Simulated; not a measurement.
# C₃H₄S: a short trajectory

Aim: follow C₃H₄S for 20 steps with a Nosé-Hoover thermostat (500 K) and see how far bonds stretch and how energy moves between motion and potential.

The runs use an electronic-structure code, Gaussian basis; BLYP/6-31G*.

### Step 1. The geometry

An earlier PBE0-D4 in a triple-zeta def2 set relaxation fixed the geometry.

SMILES `CC#CS`, 8 atoms, charge 0, spin multiplicity 1.

Atoms are counted from 1 here; the program's logs count them from 0.

Bond lengths: C1–C2 1.448 Å, C1–H5 1.093 Å, C1–H6 1.093 Å, C1–H7 1.093 Å, C2–C3 1.206 Å, C3–S4 1.680 Å, S4–H8 1.346 Å. Angles: C2–C1–H5 110.4°, C2–C1–H6 111.7°, C2–C1–H7 110.9°, H5–C1–H6 108.0°, H5–C1–H7 107.6°, H6–C1–H7 108.2°, C1–C2–C3 179.5°, C2–C3–S4 174.9°, C3–S4–H8 97.3°.

### Step 2. The run

Contents of in.yaml:

```yaml
crystal:
  periodic: [false, false, false]
  atoms:
    - {symbol: C, position_ang: [0.110725, 1.396827, -0.493582]}
    - {symbol: C, position_ang: [0.130102, 0.047778, 0.033047]}
    - {symbol: C, position_ang: [0.139233, -1.077637, 0.465526]}
    - {symbol: S, position_ang: [0.289805, -2.617844, 1.120359]}
    - {symbol: H, position_ang: [1.129089, 1.782470, -0.589422]}
    - {symbol: H, position_ang: [-0.447360, 2.075735, 0.156276]}
    - {symbol: H, position_ang: [-0.346274, 1.421415, -1.486221]}
    - {symbol: H, position_ang: [-0.913121, -3.085744, 0.738218]}
basis:
  gaussian: {orbitals: "6-31G*"}
hamiltonian: {xc: {name: BLYP}}
md: {timestep: 0.5 fs, n_steps: 20, ensemble: nvt_nose_hoover, temperature: 500, initial_velocities: maxwell_boltzmann, seed: 901}
```

Launch:

```console
dft run in.yaml --threads 2 --pin off --events-out ev --progress --plain --max-ram 4352MiB
```

What it wrote:

```text
Functional definition: BLYP
  name "BLYP"
  cite "Becke, Phys. Rev. A 38, 3098 (1988) doi:10.1103/PhysRevA.38.3098"
  cite "Lee, Yang & Parr, Phys. Rev. B 37, 785 (1988) doi:10.1103/PhysRevB.37.785"
  parameter beta = 0.0042
  parameter a = 0.04918
  parameter b = 0.132
  parameter c = 0.2533
  parameter d = 0.349
  exchange = b88_x(beta = beta)
  correlation = lyp_c(a = a, b = b, c = c, d = d)
879 factors; their error is unknown
mean field evaluation 1: about -13999.1722 eV, gradient 5.6e1 eV
mean field evaluation 2: about -13974.7642 eV, gradient 1.0e2 eV
mean field evaluation 4: about -14006.5809 eV, gradient 1.9e1 eV
mean field evaluation 8: about -14007.4568 eV, gradient 2.7e-1 eV
mean field evaluation 16: about -14007.4097 eV, gradient 1.3e-4 eV
mean field -14007.40971105 eV, -514.7628123178 hartree, gradient 6.2e-5 eV, S^2 0.000000; 0 other end points of the search recorded, 0 dependent functions left out
the calculation of the forces begins
reference -14007.40999329 eV, -514.7628226899 hartree; 19, 19 occupied and 53, 53 virtual orbitals, 879 factors
md step     0: t =     0.00 fs  T =   500.0 K  F+E_penalty+E_count = -14007.40971105 eV  E_kin = 0.387780 eV  conserved = -14007.02193105 eV  (27 SCF iters)
these checks for a lower state are left out or cut short: starts, cluster_reference, orbital_swaps, neighbouring_geometries, increment
879 factors; their error is unknown
mean field -14007.40781995 eV, -514.7627428212 hartree, gradient 1.9e-5 eV, S^2 0.000000; 0 other end points of the search recorded, 0 dependent functions left out
the calculation of the forces begins
reference -14007.40810224 eV, -514.7627531953 hartree; 19, 19 occupied and 53, 53 virtual orbitals, 879 factors
md step     1: t =     0.50 fs  T =   497.5 K  F+E_penalty+E_count = -14007.40781995 eV  E_kin = 0.385872 eV  conserved = -14007.02194833 eV  (31 SCF iters)
these checks for a lower state are left out or cut short: starts, cluster_reference, orbital_swaps, neighbouring_geometries, increment
879 factors; their error is unknown
mean field evaluation 32: about -14007.3988 eV, gradient 1.9e-5 eV
mean field -14007.39879665 eV, -514.7624112212 hartree, gradient 1.9e-5 eV, S^2 0.000000; 0 other end points of the search recorded, 0 dependent functions left out
the calculation of the forces begins
reference -14007.39907916 eV, -514.7624216032 hartree; 19, 19 occupied and 53, 53 virtual orbitals, 879 factors
md step     2: t =     1.00 fs  T =   486.0 K  F+E_penalty+E_count = -14007.39879665 eV  E_kin = 0.376910 eV  conserved = -14007.02188636 eV  (31 SCF iters)
these checks for a lower state are left out or cut short: starts, cluster_reference, orbital_swaps, neighbouring_geometries, increment
879 factors; their error is unknown
mean field -14007.38361119 eV, -514.7618531655 hartree, gradient 1.9e-5 eV, S^2 0.000000; 0 other end points of the search recorded, 0 dependent functions left out
the calculation of the forces begins
reference -14007.38389405 eV, -514.7618635606 hartree; 19, 19 occupied and 53, 53 virtual orbitals, 879 factors
md step     3: t =     1.50 fs  T =   466.6 K  F+E_penalty+E_count = -14007.38361119 eV  E_kin = 0.361853 eV  conserved = -14007.02175935 eV  (31 SCF iters)
these checks for a lower state are left out or cut short: starts, cluster_reference, orbital_swaps, neighbouring_geometries, increment
879 factors; their error is unknown
mean field -14007.36425224 eV, -514.7611417374 hartree, gradient 1.9e-5 eV, S^2 0.000000; 0 other end points of the search recorded, 0 dependent functions left out
the calculation of the forces begins
reference -14007.36453557 eV, -514.7611521494 hartree; 19, 19 occupied and 53, 53 virtual orbitals, 879 factors
md step     4: t =     2.00 fs  T =   441.8 K  F+E_penalty+E_count = -14007.36425224 eV  E_kin = 0.342659 eV  conserved = -14007.02159626 eV  (30 SCF iters)
these checks for a lower state are left out or cut short: starts, cluster_reference, orbital_swaps, neighbouring_geometries, increment
879 factors; their error is unknown
mean field -14007.34328224 eV, -514.7603711039 hartree, gradient 1.9e-5 eV, S^2 0.000000; 0 other end points of the search recorded, 0 dependent functions left out
the calculation of the forces begins
reference -14007.34356609 eV, -514.7603815354 hartree; 19, 19 occupied and 53, 53 virtual orbitals, 879 factors
md step     5: t =     2.50 fs  T =   415.0 K  F+E_penalty+E_count = -14007.34328224 eV  E_kin = 0.321858 eV  conserved = -14007.02143058 eV  (31 SCF iters)
these checks for a lower state are left out or cut short: starts, cluster_reference, orbital_swaps, neighbouring_geometries, increment
879 factors; their error is unknown
mean field -14007.32331749 eV, -514.7596374130 hartree, gradient 1.9e-5 eV, S^2 0.000000; 0 other end points of the search recorded, 0 dependent functions left out
the calculation of the forces begins
reference -14007.32360190 eV, -514.7596478650 hartree; 19, 19 occupied and 53, 53 virtual orbitals, 879 factors
md step     6: t =     3.00 fs  T =   389.4 K  F+E_penalty+E_count = -14007.32331749 eV  E_kin = 0.302040 eV  conserved = -14007.02129045 eV  (30 SCF iters)
these checks for a lower state are left out or cut short: starts, cluster_reference, orbital_swaps, neighbouring_geometries, increment
879 factors; their error is unknown
mean field evaluation 64: about -14007.3066 eV, gradient 5.1e-5 eV
mean field -14007.30658099 eV, -514.7590223578 hartree, gradient 2.0e-5 eV, S^2 0.000000; 0 other end points of the search recorded, 0 dependent functions left out
the calculation of the forces begins
reference -14007.30686594 eV, -514.7590328298 hartree; 19, 19 occupied and 53, 53 virtual orbitals, 879 factors
md step     7: t =     3.50 fs  T =   368.0 K  F+E_penalty+E_count = -14007.30658099 eV  E_kin = 0.285408 eV  conserved = -14007.02119406 eV  (31 SCF iters)
these checks for a lower state are left out or cut short: starts, cluster_reference, orbital_swaps, neighbouring_geometries, increment
879 factors; their error is unknown
mean field -14007.29460660 eV, -514.7585823073 hartree, gradient 2.0e-5 eV, S^2 0.000000; 0 other end points of the search recorded, 0 dependent functions left out
the calculation of the forces begins
reference -14007.29489205 eV, -514.7585927975 hartree; 19, 19 occupied and 53, 53 virtual orbitals, 879 factors
md step     8: t =     4.00 fs  T =   352.6 K  F+E_penalty+E_count = -14007.29460660 eV  E_kin = 0.273491 eV  conserved = -14007.02114898 eV  (31 SCF iters)
these checks for a lower state are left out or cut short: starts, cluster_reference, orbital_swaps, neighbouring_geometries, increment
879 factors; their error is unknown
mean field -14007.28810867 eV, -514.7583435126 hartree, gradient 2.0e-5 eV, S^2 0.000000; 0 other end points of the search recorded, 0 dependent functions left out
the calculation of the forces begins
reference -14007.28839453 eV, -514.7583540181 hartree; 19, 19 occupied and 53, 53 virtual orbitals, 879 factors
md step     9: t =     4.50 fs  T =   344.3 K  F+E_penalty+E_count = -14007.28810867 eV  E_kin = 0.267004 eV  conserved = -14007.02115422 eV  (31 SCF iters)
these checks for a lower state are left out or cut short: starts, cluster_reference, orbital_swaps, neighbouring_geometries, increment
879 factors; their error is unknown
mean field -14007.28698961 eV, -514.7583023880 hartree, gradient 2.0e-5 eV, S^2 0.000000; 0 other end points of the search recorded, 0 dependent functions left out
the calculation of the forces begins
reference -14007.28727579 eV, -514.7583129048 hartree; 19, 19 occupied and 53, 53 virtual orbitals, 879 factors
md step    10: t =     5.00 fs  T =   342.8 K  F+E_penalty+E_count = -14007.28698961 eV  E_kin = 0.265856 eV  conserved = -14007.02120278 eV  (31 SCF iters)
these checks for a lower state are left out or cut short: starts, cluster_reference, orbital_swaps, neighbouring_geometries, increment
879 factors; their error is unknown
mean field -14007.29044887 eV, -514.7584295134 hartree, gradient 2.0e-5 eV, S^2 0.000000; 0 other end points of the search recorded, 0 dependent functions left out
the calculation of the forces begins
reference -14007.29073523 eV, -514.7584400371 hartree; 19, 19 occupied and 53, 53 virtual orbitals, 879 factors
md step    11: t =     5.50 fs  T =   347.2 K  F+E_penalty+E_count = -14007.29044887 eV  E_kin = 0.269258 eV  conserved = -14007.02128397 eV  (30 SCF iters)
these checks for a lower state are left out or cut short: starts, cluster_reference, orbital_swaps, neighbouring_geometries, increment
879 factors; their error is unknown
mean field evaluation 96: about -14007.3429 eV, gradient 6.9e-1 eV
mean field -14007.29716227 eV, -514.7586762263 hartree, gradient 2.1e-5 eV, S^2 0.000000; 0 other end points of the search recorded, 0 dependent functions left out
the calculation of the forces begins
reference -14007.29744869 eV, -514.7586867522 hartree; 19, 19 occupied and 53, 53 virtual orbitals, 879 factors
md step    12: t =     6.00 fs  T =   355.7 K  F+E_penalty+E_count = -14007.29716227 eV  E_kin = 0.275901 eV  conserved = -14007.02138341 eV  (31 SCF iters)
these checks for a lower state are left out or cut short: starts, cluster_reference, orbital_swaps, neighbouring_geometries, increment
879 factors; their error is unknown
mean field -14007.30551913 eV, -514.7589833352 hartree, gradient 2.1e-5 eV, S^2 0.000000; 0 other end points of the search recorded, 0 dependent functions left out
the calculation of the forces begins
reference -14007.30580549 eV, -514.7589938588 hartree; 19, 19 occupied and 53, 53 virtual orbitals, 879 factors
md step    13: t =     6.50 fs  T =   366.4 K  F+E_penalty+E_count = -14007.30551913 eV  E_kin = 0.284190 eV  conserved = -14007.02148409 eV  (31 SCF iters)
these checks for a lower state are left out or cut short: starts, cluster_reference, orbital_swaps, neighbouring_geometries, increment
879 factors; their error is unknown
mean field -14007.31390395 eV, -514.7592914718 hartree, gradient 2.1e-5 eV, S^2 0.000000; 0 other end points of the search recorded, 0 dependent functions left out
the calculation of the forces begins
reference -14007.31419014 eV, -514.7593019890 hartree; 19, 19 occupied and 53, 53 virtual orbitals, 879 factors
md step    14: t =     7.00 fs  T =   377.2 K  F+E_penalty+E_count = -14007.31390395 eV  E_kin = 0.292530 eV  conserved = -14007.02156733 eV  (31 SCF iters)
these checks for a lower state are left out or cut short: starts, cluster_reference, orbital_swaps, neighbouring_geometries, increment
879 factors; their error is unknown
mean field -14007.32100116 eV, -514.7595522893 hartree, gradient 2.1e-5 eV, S^2 0.000000; 0 other end points of the search recorded, 0 dependent functions left out
the calculation of the forces begins
reference -14007.32128709 eV, -514.7595627971 hartree; 19, 19 occupied and 53, 53 virtual orbitals, 879 factors
md step    15: t =     7.50 fs  T =   386.3 K  F+E_penalty+E_count = -14007.32100116 eV  E_kin = 0.299622 eV  conserved = -14007.02161511 eV  (30 SCF iters)
these checks for a lower state are left out or cut short: starts, cluster_reference, orbital_swaps, neighbouring_geometries, increment
879 factors; their error is unknown
mean field evaluation 128: about -14007.3261 eV, gradient 9.7e-4 eV
mean field -14007.32607638 eV, -514.7597388004 hartree, gradient 2.1e-5 eV, S^2 0.000000; 0 other end points of the search recorded, 0 dependent functions left out
the calculation of the forces begins
reference -14007.32636200 eV, -514.7597492966 hartree; 19, 19 occupied and 53, 53 virtual orbitals, 879 factors
md step    16: t =     8.00 fs  T =   392.9 K  F+E_penalty+E_count = -14007.32607638 eV  E_kin = 0.304745 eV  conserved = -14007.02161533 eV  (31 SCF iters)
these checks for a lower state are left out or cut short: starts, cluster_reference, orbital_swaps, neighbouring_geometries, increment
879 factors; their error is unknown
mean field -14007.32915663 eV, -514.7598519973 hartree, gradient 2.1e-5 eV, S^2 0.000000; 0 other end points of the search recorded, 0 dependent functions left out
the calculation of the forces begins
reference -14007.32944190 eV, -514.7598624811 hartree; 19, 19 occupied and 53, 53 virtual orbitals, 879 factors
879 factors; their error is unknown
mean field -14007.32915663 eV, -514.7598519973 hartree, gradient 2.1e-5 eV, S^2 0.000000; 1 other end points of the search recorded, 0 dependent functions left out
the calculation of the forces begins
reference -14007.32944190 eV, -514.7598624811 hartree; 19, 19 occupied and 53, 53 virtual orbitals, 879 factors
md step    17: t =     8.50 fs  T =   397.0 K  F+E_penalty+E_count = -14007.32915663 eV  E_kin = 0.307924 eV  conserved = -14007.02156794 eV  (29 SCF iters)
these checks for a lower state are left out or cut short: starts, cluster_reference, orbital_swaps, neighbouring_geometries, increment
879 factors; their error is unknown
mean field evaluation 160: about -14007.3775 eV, gradient 1.6e-3 eV
mean field -14007.33102239 eV, -514.7599205627 hartree, gradient 2.1e-5 eV, S^2 0.000000; 0 other end points of the search recorded, 0 dependent functions left out
the calculation of the forces begins
reference -14007.33130734 eV, -514.7599310345 hartree; 19, 19 occupied and 53, 53 virtual orbitals, 879 factors
md step    18: t =     9.00 fs  T =   399.6 K  F+E_penalty+E_count = -14007.33102239 eV  E_kin = 0.309924 eV  conserved = -14007.02148783 eV  (31 SCF iters)
these checks for a lower state are left out or cut short: starts, cluster_reference, orbital_swaps, neighbouring_geometries, increment
879 factors; their error is unknown
mean field -14007.33296184 eV, -514.7599918364 hartree, gradient 2.1e-5 eV, S^2 0.000000; 0 other end points of the search recorded, 0 dependent functions left out
the calculation of the forces begins
reference -14007.33324651 eV, -514.7600022976 hartree; 19, 19 occupied and 53, 53 virtual orbitals, 879 factors
md step    19: t =     9.50 fs  T =   402.3 K  F+E_penalty+E_count = -14007.33296184 eV  E_kin = 0.312007 eV  conserved = -14007.02140346 eV  (31 SCF iters)
these checks for a lower state are left out or cut short: starts, cluster_reference, orbital_swaps, neighbouring_geometries, increment
879 factors; their error is unknown
mean field -14007.33631692 eV, -514.7601151334 hartree, gradient 2.1e-5 eV, S^2 0.000000; 0 other end points of the search recorded, 0 dependent functions left out
the calculation of the forces begins
reference -14007.33660138 eV, -514.7601255869 hartree; 19, 19 occupied and 53, 53 virtual orbitals, 879 factors
879 factors; their error is unknown
mean field evaluation 192: about -14007.3363 eV, gradient 3.5e-2 eV
mean field -14007.33631692 eV, -514.7601151334 hartree, gradient 2.2e-5 eV, S^2 0.000000; 1 other end points of the search recorded, 0 dependent functions left out
the calculation of the forces begins
reference -14007.33660138 eV, -514.7601255869 hartree; 19, 19 occupied and 53, 53 virtual orbitals, 879 factors
md step    20: t =    10.00 fs  T =   406.8 K  F+E_penalty+E_count = -14007.33631692 eV  E_kin = 0.315478 eV  conserved = -14007.02134935 eV  (28 SCF iters)
Total energy: -14007.33660138 eV, -514.7601255869 hartree
Atom 0 at     0.135358     1.383459    -0.547310 Å, force     1.308907     0.330358     0.244726 eV/Å
Atom 1 at     0.079257     0.099316     0.118986 Å, force    -0.139832    -2.080595     0.605654 eV/Å
Atom 2 at     0.081266    -1.076474     0.525316 Å, force    -0.224386     2.472679    -0.997997 eV/Å
Atom 3 at     0.309199    -2.628066     1.093492 Å, force     0.965831    -0.697883     0.705181 eV/Å
Atom 4 at     1.200101     1.698657    -0.613002 Å, force    -0.011883    -0.027552     0.096095 eV/Å
Atom 5 at    -0.354088     2.200760    -0.020808 Å, force    -0.535197     0.268978     0.155183 eV/Å
Atom 6 at    -0.167993     1.339448    -1.585541 Å, force    -0.598819    -0.042488    -0.595290 eV/Å
Atom 7 at    -0.869471    -3.188556     0.796460 Å, force    -0.764620    -0.223497    -0.213552 eV/Å
Dipole moment:    -0.139628     0.144842    -0.178721 e Å
```

It took 21 s on 2 threads of Arm Neoverse V1, shared host; peak memory 0.39 GiB.

### Step 3. The trajectory

Step by step, with energies from the first frame:

```csv
time (fs),T (K),potential (meV),conserved (meV),S4–H8 (Å)
0.0,500,0.0,0.00,1.346
0.5,498,1.9,-0.02,1.356
1.0,486,10.9,0.04,1.367
1.5,467,26.1,0.17,1.378
2.0,442,45.5,0.33,1.389
2.5,415,66.4,0.50,1.398
3.0,389,86.4,0.64,1.407
3.5,368,103.1,0.74,1.413
4.0,353,115.1,0.78,1.417
4.5,344,121.6,0.78,1.419
5.0,343,122.7,0.73,1.419
5.5,347,119.3,0.65,1.416
6.0,356,112.5,0.55,1.412
6.5,366,104.2,0.45,1.405
7.0,377,95.8,0.36,1.397
7.5,386,88.7,0.32,1.387
8.0,393,83.6,0.32,1.376
8.5,397,80.6,0.36,1.366
9.0,400,78.7,0.44,1.356
9.5,402,76.7,0.53,1.346
10.0,407,73.4,0.58,1.339
```

Positions (Å) and forces (eV/Å) at 10.0 fs:

```xyz
8

C     0.135    1.383   -0.547    1.309    0.330    0.245
C     0.079    0.099    0.119   -0.140   -2.081    0.606
C     0.081   -1.076    0.525   -0.224    2.473   -0.998
S     0.309   -2.628    1.093    0.966   -0.698    0.705
H     1.200    1.699   -0.613   -0.012   -0.028    0.096
H    -0.354    2.201   -0.021   -0.535    0.269    0.155
H    -0.168    1.339   -1.586   -0.599   -0.042   -0.595
H    -0.869   -3.189    0.796   -0.765   -0.223   -0.214
```

### Step 4. Outcome

| quantity | value |
| --- | --- |
| length | 20 steps of 0.5 fs |
| temperature, first and last frame | 500, 407 K |
| temperature, second half | mean 379 K, from 343 to 407 K |
| swing of the potential | 123 meV |
| largest change of the conserved energy | 0.78 meV |
| range of S4–H8 | 1.339 to 1.419 Å |

In words: The conserved energy moves by 0.78 meV, 0.6 % of the potential's swing, so the step is short enough for this stretch. S4–H8 swings most, by 0.08 Å; no bond breaks. A run of 10 fs gives no averages.
